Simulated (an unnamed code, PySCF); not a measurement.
System: methylenecyclopropane, C$_{4}$H$_{6}$, charge 0, multiplicity 1. SMILES: C=C1CC1
Geometry: optimised at B3LYP-D3(BJ)/def2-TZVP (unnamed code).


Quantity: enthalpy of formation at 298 K (from the atomisation energy, B3LYP-D3(BJ)/def2-TZVP harmonic zero-point and thermal terms from PySCF, and the atoms' enthalpies of formation in the G2/97 table; no spin-orbit terms, and no core term in the frozen-core levels), in kcal/mol. Correlated levels leave the core frozen unless marked. Open shells are spin-unrestricted. Spin-orbit coupling is left out. Non-relativistic. The coupled-cluster limit lacks core correlation, which all-electron functionals hold. CBS marks a two-point X^-3 extrapolation of the correlation energy; Hartree-Fock from the larger set. The bracket is a focal-point correction in the basis named.

Measured: 47.9 kcal/mol (G2/97 table in ASE (Curtiss et al.)); it holds spin-orbit and relativistic effects, which these rows lack, and core correlation, which the frozen-core levels lack. This is an older compilation, not checked against later work.

```json
[
 {"level": "HF/def2-TZVPD", "program": "PySCF", "enthalpy of formation at 298 K (kcal/mol)": "301.1", "error against measurement": "253.2"},
 {"level": "HF-D3(BJ)/def2-TZVPD", "program": "PySCF + dftd3", "enthalpy of formation at 298 K (kcal/mol)": "268.1", "error against measurement": "220.2"},
 {"level": "RI-HF/aug-cc-pVTZ", "program": "unnamed code", "enthalpy of formation at 298 K (kcal/mol)": "300.3", "error against measurement": "252.4"},
 {"level": "RI-HF/aug-cc-pVQZ", "program": "unnamed code", "enthalpy of formation at 298 K (kcal/mol)": "299.0", "error against measurement": "251.1"},
 {"level": "PBE0/def2-TZVP", "program": "unnamed code", "enthalpy of formation at 298 K (kcal/mol)": "37.0", "error against measurement": "-10.9"},
 {"level": "BHLYP/def2-TZVPD", "program": "unnamed code", "enthalpy of formation at 298 K (kcal/mol)": "76.8", "error against measurement": "28.9"},
 {"level": "r2SCANh-D4/def2-TZVPD", "program": "unnamed code + dftd4", "enthalpy of formation at 298 K (kcal/mol)": "47.1", "error against measurement": "-0.8"},
 {"level": "CAM-B3LYP/def2-TZVPD", "program": "unnamed code", "enthalpy of formation at 298 K (kcal/mol)": "45.5", "error against measurement": "-2.4"},
 {"level": "LC-wPBE-D4/def2-TZVPD", "program": "unnamed code + dftd4", "enthalpy of formation at 298 K (kcal/mol)": "39.1", "error against measurement": "-8.8"},
 {"level": "LC-wPBE/def2-TZVPD", "program": "unnamed code", "enthalpy of formation at 298 K (kcal/mol)": "43.0", "error against measurement": "-4.9"},
 {"level": "SCS-MP2/cc-pVDZ", "program": "unnamed code", "enthalpy of formation at 298 K (kcal/mol)": "112.5", "error against measurement": "64.6"},
 {"level": "CCSD(T)/STO-3G", "program": "unnamed code", "enthalpy of formation at 298 K (kcal/mol)": "20.8", "error against measurement": "-27.1"},
 {"level": "CCSD(T)/aug-cc-pVDZ", "program": "unnamed code", "enthalpy of formation at 298 K (kcal/mol)": "114.7", "error against measurement": "66.8"},
 {"level": "CCSD(T)/cc-pVTZ", "program": "unnamed code", "enthalpy of formation at 298 K (kcal/mol)": "71.5", "error against measurement": "23.6"},
 {"level": "RI-MP2/CBS(cc-pVTZ,cc-pVQZ)+[CCSD(T)-MP2]/cc-pVTZ", "program": "unnamed code", "enthalpy of formation at 298 K (kcal/mol)": "48.6", "error against measurement": "0.7"}
]
```
